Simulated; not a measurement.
Q: AlNi (CsCl type, space group No. 221) is relaxed with PBE in a plane-wave PAW code. What lattice parameters of the conventional cell result?

A: a = 2.893 Å.

Measured, for comparison: a (Å) 2.882 [static lattice; 0 K; as given in H. Levämäki, M. P. J. Punkkinen, K. Kokko et al., Physical Review B (2014), arXiv:1402.3671] against 2.893. The calculation is for a static lattice.

Space group Pm-3m (CsCl type). The PBE relaxation kept the symmetry of its start; phonons on a q-mesh show no instability. The workflow began spin-polarised and lost its moments.

Potentials: the later of the program's two PAW sets.
